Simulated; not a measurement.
# AlMgH3 (singlet): correlated methods under varied settings at scale of all distances = 1.995, part 2 of 2

Gaussian basis; the settings change from run to run. Earlier steps stand in the parts before.

### Step 8. BCCD(T) on RHF/6-31G*

Input file in.yaml:

```yaml
crystal:
  periodic: [false, false, false]
  atoms:
    - {symbol: Al, position_ang: [0.000000, 0.000000, 2.546779]}
    - {symbol: Mg, position_ang: [0.000000, 0.000000, -2.921440]}
    - {symbol: H, position_ang: [0.000000, 2.667129, 4.307943]}
    - {symbol: H, position_ang: [0.000000, -2.667129, 4.307943]}
    - {symbol: H, position_ang: [0.000000, 0.000000, -6.344337]}
basis:
  gaussian: {orbitals: "6-31G*"}
magnetization: {spin_polarized: false}
correlation: {method: bccd_t, electrons: outside_noble_gas}
accuracy: high
```

Launch:

```console
> dft run in.yaml --threads 1 --pin off --events-out ev --progress --plain --max-ram 2393MiB
```

The log of the run, shortened:

```text
Functional definition: HF
  name "HF"
  cite "Fock, Z. Phys. 61, 126 (1930) doi:10.1007/BF01340294"
  parent pbe
[...]
753 factors; integrals over basis functions are off by at most 7.4e-9 eV
[...]
mean field -12047.13349837 eV, -442.7239902247 hartree, gradient 2.6e-8 eV, S^2 0.000000; 11 other end points of the search recorded, 0 dependent functions left out; unrestricted orbitals would lower it
[...]
determinant -12047.13349837 eV, -442.7239902247 hartree, with singles and doubles -12053.69340314 eV, -442.9650622785 hartree
determinant -12046.70184613 eV, -442.7081272974 hartree, with singles and doubles -12053.55641053 eV, -442.9600278932 hartree
determinant -12045.64709965 eV, -442.6693660792 hartree, with no singles and doubles
determinant -12044.60241626 eV, -442.6309746727 hartree, with no singles and doubles
determinant -12043.54622580 eV, -442.5921603892 hartree, with no singles and doubles
[...]
determinant -12045.59500694 eV, -442.6674517077 hartree, with singles and doubles -12052.18064788 eV, -442.9094695480 hartree
determinant -12045.59500694 eV, -442.6674517077 hartree, with singles and doubles -12056.87781769 eV, -443.0820873549 hartree
unrestricted determinant -12053.41700314 eV, -442.9549047659 hartree, S^2 1.8928
10 core orbitals not correlated: weight in the atoms' cores, before any rotation towards them, 1.000 or more for the frozen orbitals, at most 0.000 for the correlated occupied ones
reference -12046.70184613 eV, -442.7081272974 hartree; 4, 4 occupied and 30, 30 virtual orbitals, 753 factors
second order -6.58823319 eV of doubles, -0.00000000 eV of singles
cycle   1  -4.34589320 eV  change    -1.7e0 eV  update   2.3e-1
[...]
cycle  62  -10.04830289 eV  change   6.7e-10 eV  update  6.1e-11
perturbative correction -0.53844955 eV, -0.0197876560 hartree
WARN: the results are in doubt because among natural orbitals full CI differs from the method by +1.091 eV
Total energy: -12057.28859857 eV, -443.0971832736 hartree
In doubt: among natural orbitals full CI differs from the method by +1.091 eV
```

Wall time 8 s (1 thread of Arm Neoverse V1, shared host).

From the report: correlation -10.5868 eV; largest double amplitude 0.97. The program marks this result as in doubt; its last lines say why.

### Step 9. MRCISD+Q(8,6)/6-31G

Changes to in.yaml since step 8:

```diff
@@ -9,5 +9,4 @@
 basis:
-  gaussian: {orbitals: "6-31G*"}
-magnetization: {spin_polarized: false}
-correlation: {method: bccd_t, electrons: outside_noble_gas}
+  gaussian: {orbitals: 6-31G}
+correlation: {method: fic_mrcisd_q, electrons: outside_noble_gas, active_space: {window: {electrons: 8, orbitals: 6}}}
 accuracy: high
```

Launched as before.

The log of the run:

```text
Functional definition: HF
  name "HF"
  cite "Fock, Z. Phys. 61, 126 (1930) doi:10.1007/BF01340294"
  parent pbe
  exchange = exact_x
  correlation = 0
670 factors; integrals over basis functions are off by at most 4.7e-9 eV
mean field evaluation 1: about -12042.3920 eV, gradient 1.6e1 eV
mean field evaluation 2: about -12042.3925 eV, gradient 1.6e1 eV
mean field evaluation 4: about -12045.8526 eV, gradient 8.2e0 eV
mean field evaluation 8: about -12047.0309 eV, gradient 2.8e-1 eV
mean field evaluation 16: about -12033.1325 eV, gradient 2.0e1 eV
mean field evaluation 32: about -12041.1593 eV, gradient 1.2e1 eV
mean field evaluation 64: about -12037.4370 eV, gradient 1.3e1 eV
mean field evaluation 96: about -12040.6776 eV, gradient 3.7e0 eV
mean field evaluation 128: about -12046.8475 eV, gradient 3.0e0 eV
mean field -12047.03129722 eV, -442.7202344016 hartree, gradient 6.0e-8 eV, S^2 0.000000; 9 other end points of the search recorded, 0 dependent functions left out; unrestricted orbitals would lower it
reference -12047.03129722 eV, -442.7202344016 hartree; 14, 14 occupied and 18, 18 virtual orbitals, 670 factors
state -12053.65038556 eV, -442.9634814116 hartree
contracted CI cycle   1: correlation 0.00000000 eV, 0.0000000000 hartree, residual 5.20e0 eV
contracted CI cycle   2: correlation -1.52181200 eV, -0.0559255596 hartree, residual 1.90e0 eV
contracted CI cycle   3: correlation -1.63526835 eV, -0.0600950035 hartree, residual 6.98e-1 eV
contracted CI cycle   4: correlation -1.64975207 eV, -0.0606272703 hartree, residual 2.26e-1 eV
contracted CI cycle   5: correlation -1.65100759 eV, -0.0606734098 hartree, residual 7.07e-2 eV
contracted CI cycle   6: correlation -1.65114332 eV, -0.0606783978 hartree, residual 2.24e-2 eV
contracted CI cycle   7: correlation -1.65116497 eV, -0.0606791934 hartree, residual 9.19e-3 eV
contracted CI cycle   8: correlation -1.65116912 eV, -0.0606793459 hartree, residual 5.10e-3 eV
contracted CI cycle   9: correlation -1.65117003 eV, -0.0606793795 hartree, residual 1.92e-3 eV
contracted CI cycle  10: correlation -1.65117015 eV, -0.0606793839 hartree, residual 8.81e-4 eV
contracted CI cycle  11: correlation -1.65117018 eV, -0.0606793849 hartree, residual 4.04e-4 eV
contracted CI cycle  12: correlation -1.65117019 eV, -0.0606793851 hartree, residual 2.00e-4 eV
contracted CI cycle  13: correlation -1.65117019 eV, -0.0606793852 hartree, residual 8.43e-5 eV
contracted CI cycle  14: correlation -1.65117019 eV, -0.0606793852 hartree, residual 3.37e-5 eV
contracted CI cycle  15: correlation -1.65117019 eV, -0.0606793852 hartree, residual 1.35e-5 eV
contracted CI cycle  16: correlation -1.65117019 eV, -0.0606793852 hartree, residual 6.23e-6 eV
contracted CI cycle  17: correlation -1.65117019 eV, -0.0606793852 hartree, residual 3.29e-6 eV
contracted CI cycle  18: correlation -1.65117019 eV, -0.0606793852 hartree, residual 1.51e-6 eV
state -12053.65038556 eV, -442.9634814116 hartree; corrected -12055.50155642 eV, -443.0315106860 hartree
state -12052.65188173 eV, -442.9267870726 hartree
contracted CI cycle   1: correlation 0.00000000 eV, 0.0000000000 hartree, residual 6.25e0 eV
contracted CI cycle   2: correlation -2.10023052 eV, -0.0771820478 hartree, residual 2.32e0 eV
contracted CI cycle   3: correlation -2.33371650 eV, -0.0857624996 hartree, residual 1.01e0 eV
contracted CI cycle   4: correlation -2.37913944 eV, -0.0874317616 hartree, residual 5.17e-1 eV
contracted CI cycle   5: correlation -2.38955857 eV, -0.0878146576 hartree, residual 1.99e-1 eV
contracted CI cycle   6: correlation -2.39120516 eV, -0.0878751687 hartree, residual 7.69e-2 eV
contracted CI cycle   7: correlation -2.39136252 eV, -0.0878809518 hartree, residual 3.02e-2 eV
contracted CI cycle   8: correlation -2.39140382 eV, -0.0878824693 hartree, residual 1.36e-2 eV
contracted CI cycle   9: correlation -2.39141804 eV, -0.0878829922 hartree, residual 1.19e-2 eV
contracted CI cycle  10: correlation -2.39142552 eV, -0.0878832667 hartree, residual 6.96e-3 eV
contracted CI cycle  11: correlation -2.39142724 eV, -0.0878833301 hartree, residual 3.24e-3 eV
contracted CI cycle  12: correlation -2.39142759 eV, -0.0878833429 hartree, residual 1.24e-3 eV
contracted CI cycle  13: correlation -2.39142765 eV, -0.0878833451 hartree, residual 5.46e-4 eV
contracted CI cycle  14: correlation -2.39142766 eV, -0.0878833454 hartree, residual 1.99e-4 eV
contracted CI cycle  15: correlation -2.39142766 eV, -0.0878833455 hartree, residual 8.00e-5 eV
contracted CI cycle  16: correlation -2.39142766 eV, -0.0878833455 hartree, residual 3.37e-5 eV
contracted CI cycle  17: correlation -2.39142766 eV, -0.0878833455 hartree, residual 1.73e-5 eV
contracted CI cycle  18: correlation -2.39142766 eV, -0.0878833455 hartree, residual 9.52e-6 eV
contracted CI cycle  19: correlation -2.39142766 eV, -0.0878833455 hartree, residual 3.68e-6 eV
contracted CI cycle  20: correlation -2.39142766 eV, -0.0878833455 hartree, residual 1.80e-6 eV
contracted CI cycle  21: correlation -2.39142766 eV, -0.0878833455 hartree, residual 7.78e-7 eV
state -12052.65188173 eV, -442.9267870726 hartree; corrected -12055.60278059 eV, -443.0352306055 hartree
state -12052.65188173 eV, -442.9267870726 hartree; corrected -12055.60278059 eV, -443.0352306055 hartree
the orbitals are reached from a further start. From the first start the search ends at -12053.65038211 eV, -442.9634812850 hartree
WARN: the results are in doubt because another end's mean lies 0.999 eV lower, and its corrected mean 0.101 eV higher
Total energy: -12055.60278059 eV, -443.0352306055 hartree
In doubt: another end's mean lies 0.999 eV lower, and its corrected mean 0.101 eV higher
```

It took 5.5 s on 1 thread of Arm Neoverse V1, shared host.

From the report: 125 determinants; active occupations 2.00, 2.00, 1.95, 1.00, 1.00, 0.05. Mind the lines of doubt at the end of the log.

### Step 10. BCCD(T)/def2-SVPD

Changes to in.yaml since step 9:

```diff
@@ -9,4 +9,5 @@
 basis:
-  gaussian: {orbitals: 6-31G}
-correlation: {method: fic_mrcisd_q, electrons: outside_noble_gas, active_space: {window: {electrons: 8, orbitals: 6}}}
-accuracy: high
+  gaussian: {orbitals: def2-SVPD}
+magnetization: {spin_polarized: false}
+hamiltonian: {xc: {name: r2SCAN}}
+correlation: {method: bccd_t, electrons: outside_noble_gas}
```

The command is unchanged.

The log of the run, shortened:

```text
Functional definition: r2SCAN
  name "r2SCAN"
  cite "Furness, Kaplan, Ning, Perdew & Sun, J. Phys. Chem. Lett. 11, 8208 (2020) doi:10.1021/acs.jpclett.0c02405"
  cite "Furness, Kaplan, Ning, Perdew & Sun, J. Phys. Chem. Lett. 11, 9248 (2020) doi:10.1021/acs.jpclett.0c03077"
  parent r2scan
[...]
604 factors; integrals over basis functions are off by at most 9.6e-4 eV
[...]
mean field -12073.53506763 eV, -443.6942299996 hartree, gradient 7.5e-7 eV, S^2 0.000000; 4 other end points of the search recorded, 0 dependent functions left out; unrestricted orbitals would lower it
[...]
unrestricted determinant -12049.99592716 eV, -442.8291825426 hartree, S^2 1.9430
10 core orbitals not correlated: weight in the atoms' cores, before any rotation towards them, 1.000 or more for the frozen orbitals, at most 0.000 for the correlated occupied ones
reference -12043.56957229 eV, -442.5930183571 hartree; 4, 4 occupied and 55, 55 virtual orbitals, 604 factors
second order -7.86031093 eV of doubles, -0.39562610 eV of singles
cycle   1  -5.16989631 eV  change    -1.6e0 eV  update   2.0e-1
[...]
cycle  39  -9.70468647 eV  change    4.5e-6 eV  update   1.8e-6
perturbative correction -0.76922153 eV, -0.0282683697 hartree
WARN: the results are in doubt because among natural orbitals full CI differs from the method by +1.165 eV
Total energy: -12054.04348029 eV, -442.9779273765 hartree
In doubt: among natural orbitals full CI differs from the method by +1.165 eV
```

Run time: 13 s. Hardware: 1 thread of Arm Neoverse V1, shared host.

From the report: correlation -10.4739 eV; largest double amplitude 0.93. Mind the lines of doubt at the end of the log.

### Step 11. The runs in one table

Where basis and cores are those of an earlier FCI/6-31G run (-12055.4994 eV), and the state is the same kind, the miss against it is given. † marks a result that the program doubts.

```csv
level,correlated,functions,energy (eV),from FCI (meV),time
CISD/6-31G,valence,32,-12052.8872,,1.4 s
"NEVPT4(SD)(2,7)/STO-3G †",outside noble gas,21,-11899.6608,,1.5 s
CISDT/6-31G (beside a point charge),outside noble gas,32,-12053.6458,,2 s
MP2 on RHF/6-31G* †,outside noble gas,44,-12052.5702,,2 s
CCSD on UHF/6-31G,valence,32,-12055.5041,,11 s
CISD/6-31G,outside noble gas,32,-12052.8529,2646.4,1.3 s
BCCD(T) on RHF/6-31G* †,outside noble gas,44,-12057.2886,,8 s
"MRCISD+Q(8,6)/6-31G †",outside noble gas,32,-12055.6028,-103.4,5.5 s
BCCD(T)/def2-SVPD (on r2SCAN orbitals) †,outside noble gas,69,-12054.0435,,13 s
```

### Step 12. Results

The summary covers parts 1 to 2.

| quantity | value |
| --- | --- |
| runs | 9 |
| quickest | CISD/6-31G, 1.3 s |
| slowest | BCCD(T)/def2-SVPD (on r2SCAN orbitals) †, 13 s |

Total energies in different bases, with other cores or another treatment of relativity can't be set against each other. BCCD(T)/def2-SVPD (on r2SCAN orbitals) † took 10 times as long as CISD/6-31G; the jobs differ in more than the method. Among the correlated runs with a miss given, it spans -103 to +2646 meV.
